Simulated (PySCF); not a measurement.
# Li2 (lithium dimer) at revPBE/aug-cc-pVTZ

What is the vertical ionisation energy of Li2 (lithium dimer) at revPBE/aug-cc-pVTZ? 

Program for the calculation: PySCF 2.14.0.

3 further runs of the same task are left out: 3 set aside as unsound or not needed.

## (1) The system as given

Li2: 2 atoms, total charge 0, spin state singlet. SMILES: `[Li][Li]`. The bond length is the measured one.

Bond lengths: Li1–Li2 2.673 Å.

## (2) A single-point energy at revPBE/aug-cc-pVTZ

File geometry.xyz:

```xyz
2

Li     0.000000     0.000000     0.000000
Li     0.000000     0.000000     2.672900
```

File input.py:

```python
# lithium dimer
from pyscf import gto, dft

mol = gto.M(
    atom='geometry.xyz',
    basis='aug-cc-pvtz',
    verbose=3,
    spin=0,
    max_memory=1860,
)

mf = dft.RKS(mol)
mf.xc = 'revpbe'
mf.conv_tol = 1e-10
mf.grids.level = 5
mf.kernel()
if not mf.converged:
    mf = mf.newton().run(mf.mo_coeff, mf.mo_occ)

energy = mf.e_tot
print('Final energy', energy)
```

Run with:

```console
$ OMP_NUM_THREADS=1 python input.py
```

The log of the run:

```text
converged SCF energy = -15.0027160462616
Final energy -15.002716046261622
```

It took 4.2 s on 1 thread of Arm Neoverse V1, shared host; peak memory 0.42 GiB.

## (3) The doublet cation at the same level

File job.py:

```python
from pyscf import gto, dft

mol = gto.M(
    atom='''
Li     0.000000     0.000000     0.000000
Li     0.000000     0.000000     5.051049
''',
    basis='aug-cc-pvtz',
    unit='bohr',
    spin=1,
    verbose=4,
    charge=1,
    max_memory=1860,
)

ks = dft.UKS(mol)
ks.xc = 'revpbe'
ks.conv_tol = 1e-10
ks.grids.level = 5
ks.kernel()
if not ks.converged:
    ks = ks.newton().run(ks.mo_coeff, ks.mo_occ)

e_final = ks.e_tot
print('Final energy', e_final)
```

Run with:

```console
$ OMP_NUM_THREADS=1 python job.py
```

The log of the run:

```text
PySCF version 2.14.0

[INPUT] num. atoms = 2
[INPUT] num. electrons = 5
[INPUT] charge = 1
[INPUT] spin (= nelec alpha-beta = 2S) = 1
[INPUT] symmetry False subgroup None
[INPUT] Mole.unit = bohr
[INPUT] Symbol           X                Y                Z      unit          X                Y                Z       unit  Magmom
[INPUT]  1 Li     0.000000000000   0.000000000000   0.000000000000 AA    0.000000000000   0.000000000000   0.000000000000 Bohr   0.0
[INPUT]  2 Li     0.000000000000   0.000000000000   2.672900022040 AA    0.000000000000   0.000000000000   5.051049000000 Bohr   0.0

nuclear repulsion = 1.78180809570448
number of shells = 26
number of NR pGTOs = 118
number of NR cGTOs = 92
basis = aug-cc-pvtz
ecp = {}

******** <class 'pyscf.dft.uks.UKS'> ********
method = UKS
initial guess = minao
damping factor = 0
level_shift factor = 0
DIIS = <class 'pyscf.scf.diis.CDIIS'>
diis_start_cycle = 1
diis_space = 8
diis_damp = 0
SCF conv_tol = 1e-10
SCF conv_tol_grad = None
SCF max_cycles = 50
direct_scf = True
direct_scf_tol = 1e-13
number electrons alpha = 3  beta = 2
XC library pyscf.dft.libxc version 7.0.0
    S. Lehtola, C. Steigemann, M. J.T. Oliveira, and M. A.L. Marques.,  SoftwareX 7, 1–5 (2018)
XC functionals = revpbe
    Y. Zhang and W. Yang.,  Phys. Rev. Lett. 80, 890 (1998)
    J. P. Perdew, K. Burke, and M. Ernzerhof.,  Phys. Rev. Lett. 77, 3865 (1996)
    J. P. Perdew, K. Burke, and M. Ernzerhof.,  Phys. Rev. Lett. 78, 1396 (1997)
radial grids:
    Treutler-Ahlrichs [JCP 102, 346 (1995); DOI:10.1063/1.469408] (M4) radial grids

becke partition: Becke, JCP 88, 2547 (1988); DOI:10.1063/1.454033
pruning grids: <function nwchem_prune>
grids dens level: 5
symmetrized grids: False
atomic radii adjust function: <function treutler_atomic_radii_adjust>
small_rho_cutoff = 0
Set gradient conv threshold to 1e-05
tot grids = 83152
init E= -14.9830008908138
[... the frontier-level lines of each cycle are left out ...]

cycle= 1 E= -14.8011080950138  delta_E= 0.182  |g|= 0.0435  |ddm|= 1.15
cycle= 2 E= -14.8093928014759  delta_E= -0.00828  |g|= 0.0123  |ddm|= 0.208
cycle= 3 E= -14.809477170531  delta_E= -8.44e-05  |g|= 0.00123  |ddm|= 0.0781
cycle= 4 E= -14.8094783238695  delta_E= -1.15e-06  |g|= 0.00016  |ddm|= 0.00821
cycle= 5 E= -14.8094783371779  delta_E= -1.33e-08  |g|= 1.78e-05  |ddm|= 0.000732
cycle= 6 E= -14.8094783375109  delta_E= -3.33e-10  |g|= 7.35e-07  |ddm|= 6.67e-05
cycle= 7 E= -14.8094783375117  delta_E= -7.21e-13  |g|= 4.23e-08  |ddm|= 4.05e-06
Extra cycle  E= -14.8094783375116  delta_E= 1.78e-14  |g|= 7.03e-09  |ddm|= 3.41e-07
converged SCF energy = -14.8094783375116  <S^2> = 0.75000165  2S+1 = 2.0000017
Final energy -14.80947833751165
```

It took 6.9 s on 1 thread of Arm Neoverse V1, shared host; peak memory 0.43 GiB.

## (4) What came out

Level: revPBE/aug-cc-pVTZ.

| quantity | value |
| --- | --- |
| singlet Li2: total energy | -15.00272 Eh |
| singlet Li2: dipole moment | 0.00 D |
| singlet Li2: HOMO energy | -3.22 eV |
| singlet Li2: LUMO energy | -1.78 eV |
| singlet Li2: HOMO–LUMO gap | 1.44 eV |
| doublet cation: total energy | -14.80948 Eh |
| doublet cation: HOMO energy (highest over α and β) | -8.90 eV |
| doublet cation: LUMO energy (lowest over α and β) | -6.49 eV |
| doublet cation: ⟨S²⟩ | 0.750 |
| vertical ionisation energy (to the doublet cation) | 5.258 eV |

Removing an electron at fixed nuclei costs 5.26 eV (121 kcal/mol). −ε(HOMO) before ionisation, 3.22 eV, is 2.04 eV below this ionisation energy.
